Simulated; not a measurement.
# Data sheet: CeN (DFT)

CeN:
```xyz
2
Lattice="0.0000 2.5403 2.5403 2.5403 0.0000 2.5403 2.5403 2.5403 0.0000" Properties=species:S:1:pos:R:3 pbc="T T T"
Ce     0.0000     0.0000     0.0000
N      2.5403     2.5403     2.5403
```
The run is spin-polarised; directions of the spins, atom by atom: ↑ 0.

Space group Fm-3m (No. 225), rock salt; conventional cell a = 5.081 Å, b = 5.081 Å, c = 5.081 Å, α = 90.00°, β = 90.00°, γ = 90.00°.

Method: plane-wave PAW r²SCAN. Geometry: relaxed at this level of theory. Other levels are named where they apply.

Cell and energy:

```
Item                                                           Value
-----------------------------------------------------  -------------
Volume per atom                                             16.39 Å³
Density                                                   7.81 g/cm³
Formation energy from the elements (no fitted shifts)  -1.69 eV/atom
```

Electronic structure:

```
Quantity                                                                     Value
------------------------------------  --------------------------------------------
Electronic character                                             metallic (no gap)
Density of states at the Fermi level  0.97 states/eV per atom (mean over ±0.08 eV)
```

Magnetism:

```
Quantity                   Value
--------------  ----------------
Magnetic order     ferromagnetic
Net moment      0.35 μB per atom
```

Measured values beside these (the calculation is for a static lattice, so differences also hold thermal and zero-point effects unless the basis says static lattice):

```tsv
quantity	measured	r²SCAN	basis and source
ΔH_f (eV/atom)	-1.69	-1.69	room temperature; 298 K; as given in Amanda Wang, Ryan Kingsbury, Matthew McDermott et al., Scientific Reports (2021), doi:10.1038/s41598-021-94550-5
```

The first step of the workflow began from a Materials Project structure, measured or hypothetical; the Crystallography Open Database files this formula in space group No. 225, but the cells were not matched. Whether it is the stable phase at ambient conditions was not checked. The r²SCAN relaxation kept the symmetry of its start; whether a distortion lowers the energy is not shown. Spin order of the final state: ferromagnetic, chosen from 3 collinear starts compared on coarse meshes (ties went to the first, and starts can fall back to one state), not a proven ground state. Caveat: open 4f shells can settle in a state that is not the lowest. Other orbital occupations within this spin state were not tried. No Hubbard U is applied. Point labels and valley counts follow the cell and symmetry of the run, lower than the named group. The references are the lowest solids computed at this level, not always the standard phases (solids in place of the gases). Scalar-relativistic: spin–orbit coupling is off unless named, which matters more the heavier the elements.

Potentials: the later of the program's two PAW sets.
